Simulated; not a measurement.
# AlH₃ (triplet): correlated methods under varied settings at a displaced geometry (v2), part 2 of 2

Gaussian basis; the settings change from run to run. The steps go on from the part before.

**9. CCSDT(Q) on UHF/def2-SVP**

File in.yaml:

```yaml
crystal:
  periodic: [false, false, false]
  atoms:
    - {symbol: Al, position_ang: [0.008676, 0.077604, -0.096864]}
    - {symbol: H, position_ang: [-0.156198, -1.360844, -0.743619]}
    - {symbol: H, position_ang: [0.341072, -0.330632, 1.659174]}
    - {symbol: H, position_ang: [-0.417119, -0.385902, 1.677388]}
basis:
  gaussian: {orbitals: def2-SVP}
magnetization: {spin_polarized: true, initial_magnetization: 2}
correlation: {method: ccsdt_q, electrons: outside_noble_gas, diis_vectors: 2}
scf: {omitted_lower_state_checks: [cluster_reference]}
output: {forces: true}
```

The run is started by

```sh
$ dft run in.yaml --threads 1 --pin off --events-out ev --progress --plain --max-ram 2393MiB
```

The program printed:

```text
Functional definition: HF
  name "HF"
  cite "Fock, Z. Phys. 61, 126 (1930) doi:10.1007/BF01340294"
  parent pbe
  exchange = exact_x
  correlation = 0
these checks for a lower state are left out or cut short: cluster_reference
538 factors; integrals over basis functions are off by at most 2.2e-7 eV
mean field evaluation 1: about -6623.8582 eV, gradient 7.5e0 eV
mean field evaluation 2: about -6623.8607 eV, gradient 7.5e0 eV
mean field evaluation 4: about -6624.8295 eV, gradient 9.2e-1 eV
mean field evaluation 8: about -6624.8703 eV, gradient 1.4e-4 eV
mean field -6624.87000324 eV, -243.4594821208 hartree, gradient 1.8e-6 eV, S^2 2.002761; 0 other end points of the search recorded, 0 dependent functions left out
5 core orbitals not correlated: weight in the atoms' cores, before any rotation towards them, 1.000 or more for the frozen orbitals, at most 0.000 for the correlated occupied ones
reference -6624.87000324 eV, -243.4594821208 hartree; 4, 2 occupied and 24, 26 virtual orbitals, 538 factors
second order -1.80037383 eV of doubles, -0.00000000 eV of singles
cycle   1  -2.19209532 eV  change   -3.9e-1 eV  update   5.2e-2
cycle   2  -2.39497252 eV  change   -2.0e-1 eV  update   2.4e-2
cycle   3  -2.40842942 eV  change   -1.3e-2 eV  update   9.0e-3
cycle   4  -2.41201355 eV  change   -3.6e-3 eV  update   4.0e-3
cycle   5  -2.41197402 eV  change    4.0e-5 eV  update   1.7e-3
cycle   6  -2.41175088 eV  change    2.2e-4 eV  update   8.0e-4
cycle   7  -2.41128451 eV  change    4.7e-4 eV  update   3.9e-4
cycle   8  -2.41117264 eV  change    1.1e-4 eV  update   1.8e-4
cycle   9  -2.41104755 eV  change    1.3e-4 eV  update   1.1e-4
cycle  10  -2.41100240 eV  change    4.5e-5 eV  update   5.3e-5
cycle  11  -2.41098731 eV  change    1.5e-5 eV  update   2.5e-5
cycle  12  -2.41097964 eV  change    7.7e-6 eV  update   1.6e-5
cycle  13  -2.41097563 eV  change    4.0e-6 eV  update   9.1e-6
cycle  14  -2.41097564 eV  change   -8.9e-9 eV  update   5.5e-6
cycle  15  -2.41097527 eV  change    3.8e-7 eV  update   3.3e-6
cycle  16  -2.41097549 eV  change   -2.3e-7 eV  update   1.6e-6
cycle  17  -2.41097559 eV  change   -9.8e-8 eV  update   8.8e-7
cycle  18  -2.41097578 eV  change   -1.9e-7 eV  update   5.5e-7
perturbative correction -0.00055462 eV, -0.0000203820 hartree
the calculation of the forces begins
Total energy: -6627.28153364 eV, -243.5481042287 hartree
Atom 0 at     0.008676     0.077604    -0.096864 Å, force    -0.120029     0.061086    -0.324598 eV/Å
Atom 1 at    -0.156198    -1.360844    -0.743619 Å, force     0.059160     0.016970     0.010784 eV/Å
Atom 2 at     0.341072    -0.330632     1.659174 Å, force     1.614645    -0.071892     0.231767 eV/Å
Atom 3 at    -0.417119    -0.385902     1.677388 Å, force    -1.553777    -0.006165     0.082047 eV/Å
Dipole moment:     0.023883     0.088355     0.273558 e Å
Checks for a lower state left out: cluster_reference
```

Wall time 14 s (1 thread of Arm Neoverse V2, shared host); peak memory 0.3 GiB.

From the report: ⟨S²⟩ of the determinant 2.003 (pure triplet: 2.00); correlation -2.4115 eV; T1 0.018; largest double amplitude 0.04.

**10. NEVPT2(10,7)/6-31G***

File in.yaml:

```yaml
crystal:
  periodic: [false, false, false]
  atoms:
    - {symbol: Al, position_ang: [0.008676, 0.077604, -0.096864]}
    - {symbol: H, position_ang: [-0.156198, -1.360844, -0.743619]}
    - {symbol: H, position_ang: [0.341072, -0.330632, 1.659174]}
    - {symbol: H, position_ang: [-0.417119, -0.385902, 1.677388]}
basis:
  gaussian: {orbitals: "6-31G*"}
magnetization: {spin_polarized: false, initial_magnetization: 2}
correlation: {method: sc_nevpt2, electrons: all, active_space: {window: {electrons: 10, orbitals: 7}}}
accuracy: high
```

The command is unchanged.

The program printed:

```text
Functional definition: HF
  name "HF"
  cite "Fock, Z. Phys. 61, 126 (1930) doi:10.1007/BF01340294"
  parent pbe
  exchange = exact_x
  correlation = 0
473 factors; integrals over basis functions are off by at most 2.8e-9 eV
mean field evaluation 1: about -6625.4830 eV, gradient 8.7e0 eV
mean field evaluation 2: about -6625.4850 eV, gradient 8.7e0 eV
mean field evaluation 4: about -6626.3936 eV, gradient 7.2e-1 eV
mean field evaluation 8: about -6626.4056 eV, gradient 8.1e-4 eV
mean field -6626.40559625 eV, -243.5159141231 hartree, gradient 2.1e-8 eV, S^2 2.000000; 0 other end points of the search recorded, 0 dependent functions left out
reference -6626.40559625 eV, -243.5159141231 hartree; 9, 7 occupied and 16, 18 virtual orbitals, 473 factors
state -6626.88327040 eV, -243.5334683244 hartree
state -6626.88327040 eV, -243.5334683244 hartree; corrected -6627.82000945 eV, -243.5678928497 hartree
state -6626.81986503 eV, -243.5311382199 hartree
state -6626.81986503 eV, -243.5311382199 hartree; corrected -6627.83319569 eV, -243.5683774349 hartree
state -6626.81986503 eV, -243.5311382199 hartree; corrected -6627.83319569 eV, -243.5683774349 hartree
the orbitals are reached from a further start. From the first start the search ends at -6626.88327040 eV, -243.5334683244 hartree
WARN: 3 active orbitals are nearly empty or full. The corrections depend on them more than the energy does, and are more stable in an active space without them
WARN: the results are in doubt because another end's mean lies 0.063 eV lower, and its corrected mean 0.013 eV higher
Total energy: -6627.83319569 eV, -243.5683774349 hartree
In doubt: another end's mean lies 0.063 eV lower, and its corrected mean 0.013 eV higher
```

It took 0.93 s on 1 thread of Arm Neoverse V2, shared host.

From the report: 441 determinants; active occupations 2.00, 2.00, 2.00, 1.98, 1.00, 1.00, 0.02. The program marks this result as in doubt; its last lines say why.

**11. All runs side by side**

 † marks a result that the program doubts.

```
                               level         correlated  functions  energy (eV)    time
               BCCD(T) on UHF/6-31G*            valence         25   -6628.2853  0.57 s
           BCCD(T) on ROHF/def2-SVPD  outside noble gas         48   -6627.5080   1.1 s
           CCSD(T) on ROHF/6-31++G**                all         41   -6629.2796   1.4 s
               CCSD on UHF/def2-SVPD            valence         48   -6627.4616  0.48 s
CCSDT(Q)/B/6-31G* (on PBE0 orbitals)            valence         25   -6628.2591     7 s
BCCD(T)/def2-mTZVP (on PBE orbitals)            valence         31   -6628.5581   1.7 s
              CCSD on ROHF/def2-SVPD  outside noble gas         48   -6627.4605   1.9 s
            CCSDT(Q) on UHF/def2-SVP  outside noble gas         33   -6627.2815    14 s
               NEVPT2(10,7)/6-31G* †                all         25   -6627.8332  0.93 s
```

**12. Results**

What follows sums up all 2 parts.

| quantity | value |
| --- | --- |
| runs | 9 |
| quickest | CCSD on UHF/def2-SVPD, 0.48 s |
| slowest | CCSDT(Q) on UHF/def2-SVP, 14 s |

**Reading.** Total energies in different bases, with other cores or another treatment of relativity can't be set against each other. CCSDT(Q) on UHF/def2-SVP took 28 times as long as CCSD on UHF/def2-SVPD; the jobs differ in more than the method.
